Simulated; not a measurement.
# Si₂Cl (sextet): one geometry, many settings

What do other methods and options give for Si₂Cl (sextet) at this geometry, and how long do they take?

Program: an electronic-structure code, Gaussian basis. Level of theory: the settings change from run to run. These are calculated values, not measurements.

19 further runs of the same task are left out: 8 that didn't finish, 11 set aside as unsound or not needed.

## 1. The system

The geometry is a PBE0/def2-TZVP stationary point (not a proven minimum) of the parent state, kept for this charge and spin.

3 atoms, charge 0, spin multiplicity 6.

Atoms are counted from 1 here; the program's logs count them from 0.

Bond lengths: Cl1–Si2 2.077 Å, Si2–Si3 2.325 Å. Angles: Cl1–Si2–Si3 112.0°.

## 2. NEVPT2(7,6)/STO-3G

The input, in.yaml:

```yaml
crystal:
  periodic: [false, false, false]
  atoms:
    - {symbol: Cl, position_ang: [0.000000, -0.369686, 1.635032]}
    - {symbol: Si, position_ang: [0.000000, 0.849888, -0.046560]}
    - {symbol: Si, position_ang: [0.000000, -0.383225, -2.017380]}
basis:
  gaussian: {orbitals: STO-3G, fitting: {mean_field: def2-universal-jkfit}}
magnetization: {spin_polarized: false, initial_magnetization: 5}
correlation: {method: sc_nevpt2, electrons: valence, active_space: {window: {electrons: 7, orbitals: 6}}}
scf: {lower_state_search: off}
```

The run is started by

```bash
dft run in.yaml --threads 1 --pin off --events-out ev --progress --plain --max-ram 2393MiB
```

The log of the run:

```text
Functional definition: HF
  name "HF"
  cite "Fock, Z. Phys. 61, 126 (1930) doi:10.1007/BF01340294"
  parent pbe
  exchange = exact_x
  correlation = 0
these checks for a lower state are left out or cut short: stability, starts, cluster_reference, orbital_swaps, neighbouring_geometries, increment
384 factors; integrals over basis functions are off by at most 9.1e-3 eV
mean field evaluation 1: about -27906.8398 eV, gradient 9.2e0 eV
mean field evaluation 2: about -27907.9477 eV, gradient 3.0e0 eV
mean field evaluation 4: about -27908.1875 eV, gradient 4.4e-1 eV
mean field evaluation 8: about -27908.1926 eV, gradient 1.8e-6 eV
mean field -27908.19257973 eV, -1025.6071604528 hartree, gradient 1.8e-6 eV, S^2 8.750000; 0 other end points of the search recorded, 0 dependent functions left out
reference -27908.19257973 eV, -1025.6071604528 hartree; 25, 20 occupied and 2, 7 virtual orbitals, 384 factors
state -27908.19257973 eV, -1025.6071604528 hartree
state -27908.19257973 eV, -1025.6071604528 hartree; corrected -27908.78204826 eV, -1025.6288230215 hartree
WARN: 1 active orbitals are nearly empty or full. The corrections depend on them more than the energy does, and are more stable in an active space without them
Total energy: -27908.78204826 eV, -1025.6288230215 hartree
Checks for a lower state left out: stability, starts, cluster_reference, orbital_swaps, neighbouring_geometries, increment
```

It took 0.24 s on 1 thread of Intel Xeon 6975P-C, shared host.

From the report: 4 determinants; active occupations 2.00, 1.00, 1.00, 1.00, 1.00, 1.00. The report marks this result as in doubt.

## 3. MP2 on UHF/STO-3G

The input, in.yaml:

```yaml
crystal:
  periodic: [false, false, false]
  atoms:
    - {symbol: Cl, position_ang: [0.000000, -0.369686, 1.635032]}
    - {symbol: Si, position_ang: [0.000000, 0.849888, -0.046560]}
    - {symbol: Si, position_ang: [0.000000, -0.383225, -2.017380]}
basis:
  gaussian: {orbitals: STO-3G}
magnetization: {spin_polarized: true, initial_magnetization: 5}
correlation: {method: mp2, electrons: all}
```

The command is unchanged.

The log of the run:

```text
Functional definition: HF
  name "HF"
  cite "Fock, Z. Phys. 61, 126 (1930) doi:10.1007/BF01340294"
  parent pbe
  exchange = exact_x
  correlation = 0
284 factors; integrals over basis functions are off by at most 1.0e-5 eV
mean field evaluation 1: about -27906.6248 eV, gradient 7.7e0 eV
mean field evaluation 2: about -27906.6544 eV, gradient 7.7e0 eV
mean field evaluation 4: about -27908.0254 eV, gradient 1.8e0 eV
mean field evaluation 8: about -27908.1806 eV, gradient 3.0e-3 eV
mean field -27908.18034147 eV, -1025.6067107048 hartree, gradient 5.1e-6 eV, S^2 8.751142; 0 other end points of the search recorded, 0 dependent functions left out
reference -27908.18034147 eV, -1025.6067107048 hartree; 25, 20 occupied and 2, 7 virtual orbitals, 284 factors
second order -0.70875401 eV of doubles, -0.00000000 eV of singles
Total energy: -27908.88909547 eV, -1025.6327569341 hartree
```

Run time: 0.12 s. Hardware: 1 thread of Intel Xeon 6975P-C, shared host.

From the report: ⟨S²⟩ of the determinant 8.751 (pure sextet: 8.75).

## 4. NEVPT2(5,8)/6-31G

The input, in.yaml:

```yaml
crystal:
  periodic: [false, false, false]
  atoms:
    - {symbol: Cl, position_ang: [0.000000, -0.369686, 1.635032]}
    - {symbol: Si, position_ang: [0.000000, 0.849888, -0.046560]}
    - {symbol: Si, position_ang: [0.000000, -0.383225, -2.017380]}
basis:
  gaussian: {orbitals: 6-31G}
magnetization: {spin_polarized: false, initial_magnetization: 5}
correlation: {method: sc_nevpt2, electrons: outside_noble_gas, active_space: {window: {electrons: 5, orbitals: 8}}}
scf: {lower_state_search: off}
```

Launched as before.

The log of the run, cut to the lines that bear on the results:

```text
Functional definition: HF
  name "HF"
  cite "Fock, Z. Phys. 61, 126 (1930) doi:10.1007/BF01340294"
  parent pbe
[...]
420 factors; integrals over basis functions are off by at most 1.2e-4 eV
[...]
mean field -28221.56477934 eV, -1037.1233763773 hartree, gradient 9.4e-7 eV, S^2 8.750000; 0 other end points of the search recorded, 0 dependent functions left out
reference -28221.56477934 eV, -1037.1233763773 hartree; 25, 20 occupied and 14, 19 virtual orbitals, 420 factors
state -28221.64991136 eV, -1037.1265049212 hartree
state -28221.64991136 eV, -1037.1265049212 hartree; corrected -28223.68678469 eV, -1037.2013586353 hartree
Total energy: -28223.68678469 eV, -1037.2013586353 hartree
Checks for a lower state left out: stability, starts, cluster_reference, orbital_swaps, neighbouring_geometries, increment
```

Wall time 1 s (1 thread of Intel Xeon 6975P-C, shared host).

From the report: 31 determinants; active occupations 1.00, 1.00, 1.00, 1.00, 1.00, 0.00, 0.00, 0.00.

## 5. NEVPT2(5,6)/def2-SVP

The input, in.yaml:

```yaml
crystal:
  periodic: [false, false, false]
  atoms:
    - {symbol: Cl, position_ang: [0.000000, -0.369686, 1.635032]}
    - {symbol: Si, position_ang: [0.000000, 0.849888, -0.046560]}
    - {symbol: Si, position_ang: [0.000000, -0.383225, -2.017380]}
basis:
  gaussian: {orbitals: def2-SVP}
magnetization: {spin_polarized: false, initial_magnetization: 5}
correlation: {method: sc_nevpt2, electrons: outside_noble_gas, active_space: {window: {electrons: 5, orbitals: 6}}}
accuracy: high
```

Same command.

The log of the run:

```text
Functional definition: HF
  name "HF"
  cite "Fock, Z. Phys. 61, 126 (1930) doi:10.1007/BF01340294"
  parent pbe
  exchange = exact_x
  correlation = 0
917 factors; integrals over basis functions are off by at most 3.4e-9 eV
mean field evaluation 1: about -28213.8509 eV, gradient 1.0e1 eV
mean field evaluation 2: about -28213.8609 eV, gradient 1.0e1 eV
mean field evaluation 4: about -28215.3366 eV, gradient 2.3e0 eV
mean field evaluation 8: about -28215.4572 eV, gradient 1.2e-1 eV
mean field -28215.45759667 eV, -1036.8989415536 hartree, gradient 2.8e-8 eV, S^2 8.750000; 0 other end points of the search recorded, 0 dependent functions left out
reference -28215.45759667 eV, -1036.8989415536 hartree; 25, 20 occupied and 29, 34 virtual orbitals, 917 factors
state -28215.45759667 eV, -1036.8989415536 hartree
state -28215.45759667 eV, -1036.8989415536 hartree; corrected -28221.51301564 eV, -1037.1214740961 hartree
WARN: 1 active orbitals are nearly empty or full. The corrections depend on them more than the energy does, and are more stable in an active space without them
Total energy: -28221.51301564 eV, -1037.1214740961 hartree
```

It took 2.2 s on 1 thread of Intel Xeon 6975P-C, shared host.

From the report: 4 determinants; active occupations 1.00, 1.00, 1.00, 1.00, 1.00, 0.00. The report marks this result as in doubt.

## 6. CCSD(T) on UHF/6-31G*

The input, in.yaml:

```yaml
crystal:
  periodic: [false, false, false]
  atoms:
    - {symbol: Cl, position_ang: [0.000000, -0.369686, 1.635032]}
    - {symbol: Si, position_ang: [0.000000, 0.849888, -0.046560]}
    - {symbol: Si, position_ang: [0.000000, -0.383225, -2.017380]}
basis:
  gaussian: {orbitals: "6-31G*"}
magnetization: {spin_polarized: true, initial_magnetization: 5}
correlation: {method: ccsd_t, electrons: valence}
output: {forces: true}
```

Launched as before.

The log of the run, cut to the lines that bear on the results:

```text
Functional definition: HF
  name "HF"
  cite "Fock, Z. Phys. 61, 126 (1930) doi:10.1007/BF01340294"
  parent pbe
[...]
494 factors; integrals over basis functions are off by at most 7.7e-4 eV
[...]
mean field -28223.25405676 eV, -1037.1854561772 hartree, gradient 2.1e-6 eV, S^2 8.756689; 1 other end points of the search recorded, 0 dependent functions left out
determinant -28223.25405676 eV, -1037.1854561772 hartree, with singles and doubles -28229.86586032 eV, -1037.4284354763 hartree
determinant -28219.79122523 eV, -1037.0581994657 hartree, with singles and doubles -28226.87756276 eV, -1037.3186175668 hartree
15 core orbitals not correlated: weight in the atoms' cores, before any rotation towards them, 1.000 or more for the frozen orbitals, at most 0.000 for the correlated occupied ones
reference -28223.25405676 eV, -1037.1854561772 hartree; 10, 5 occupied and 32, 37 virtual orbitals, 494 factors
second order -5.73179095 eV of doubles, -0.00000000 eV of singles
cycle   1  -6.61228173 eV  change   -4.8e-4 eV  update   1.5e-3
[...]
cycle  10  -6.61312487 eV  change   -2.6e-7 eV  update   1.3e-6
perturbative correction -0.21137504 eV, -0.0077678895 hartree
[...]
Total energy: -28230.07855667 eV, -1037.4362519230 hartree
Atom 0 at     0.000000    -0.369686     1.635032 Å, force    -0.000000     0.092749     0.075051 eV/Å
Atom 1 at     0.000000     0.849888    -0.046560 Å, force     0.000000    -0.018181     0.244838 eV/Å
Atom 2 at     0.000000    -0.383225    -2.017380 Å, force    -0.000000    -0.074568    -0.319889 eV/Å
Dipole moment:     0.000000     0.166268    -0.200060 e Å
```

It took 5.5 s on 1 thread of Intel Xeon 6975P-C, shared host.

From the report: ⟨S²⟩ of the determinant 8.757 (pure sextet: 8.75); correlation -6.8245 eV; T1 0.024; largest double amplitude 0.03.

## 7. BCCD on UHF/6-31G*

in.yaml: that of step 6 with these lines changed.

```diff
@@ -9,3 +9,4 @@
 magnetization: {spin_polarized: true, initial_magnetization: 5}
-correlation: {method: ccsd_t, electrons: valence}
+correlation: {method: bccd, electrons: outside_noble_gas}
+accuracy: high
 output: {forces: true}
```

The command is unchanged.

The log of the run, cut to the lines that bear on the results:

```text
Functional definition: HF
  name "HF"
  cite "Fock, Z. Phys. 61, 126 (1930) doi:10.1007/BF01340294"
  parent pbe
[...]
1040 factors; integrals over basis functions are off by at most 3.3e-9 eV
[...]
mean field -28223.25425505 eV, -1037.1854634642 hartree, gradient 4.2e-8 eV, S^2 8.756689; 1 other end points of the search recorded, 0 dependent functions left out
determinant -28223.25425505 eV, -1037.1854634642 hartree, with singles and doubles -28229.86605367 eV, -1037.4284425819 hartree
determinant -28219.79143239 eV, -1037.0582070786 hartree, with singles and doubles -28226.87777099 eV, -1037.3186252189 hartree
15 core orbitals not correlated: weight in the atoms' cores, before any rotation towards them, 1.000 or more for the frozen orbitals, at most 0.000 for the correlated occupied ones
reference -28223.25425505 eV, -1037.1854634642 hartree; 10, 5 occupied and 32, 37 virtual orbitals, 1040 factors
second order -5.73180451 eV of doubles, -0.00000000 eV of singles
cycle   1  -6.60497647 eV  change    6.8e-3 eV  update   9.3e-3
[...]
cycle  23  -6.60336316 eV  change   2.0e-10 eV  update   1.2e-9
[...]
Total energy: -28229.85761821 eV, -1037.4281325845 hartree
Atom 0 at     0.000000    -0.369686     1.635032 Å, force     0.000000     0.145248     0.015052 eV/Å
Atom 1 at     0.000000     0.849888    -0.046560 Å, force    -0.000000    -0.102131     0.266822 eV/Å
Atom 2 at     0.000000    -0.383225    -2.017380 Å, force     0.000000    -0.043117    -0.281874 eV/Å
Dipole moment:     0.000000     0.181396    -0.222726 e Å
```

Run time: 14 s. Hardware: 1 thread of Intel Xeon 6975P-C, shared host; peak memory 0.37 GiB.

From the report: ⟨S²⟩ of the determinant 8.757 (pure sextet: 8.75); correlation -6.6034 eV; largest double amplitude 0.03.

## 8. The runs in one table

 † marks a result that the program doubts.

```
                 level         correlated  functions  energy (eV)    time
  NEVPT2(7,6)/STO-3G †            valence         27  -27908.7820  0.24 s
     MP2 on UHF/STO-3G                all         27  -27908.8891  0.12 s
     NEVPT2(5,8)/6-31G  outside noble gas         39  -28223.6868     1 s
NEVPT2(5,6)/def2-SVP †  outside noble gas         54  -28221.5130   2.2 s
 CCSD(T) on UHF/6-31G*            valence         57  -28230.0786   5.5 s
    BCCD on UHF/6-31G*  outside noble gas         57  -28229.8576    14 s
```

## 9. Results

| quantity | value |
| --- | --- |
| runs | 6 |
| quickest | MP2 on UHF/STO-3G, 0.12 s |
| slowest | BCCD on UHF/6-31G*, 14 s |

**Reading.** Total energies in different bases, with other cores or another treatment of relativity can't be set against each other. BCCD on UHF/6-31G* took 113 times as long as MP2 on UHF/STO-3G; the jobs differ in more than the method.
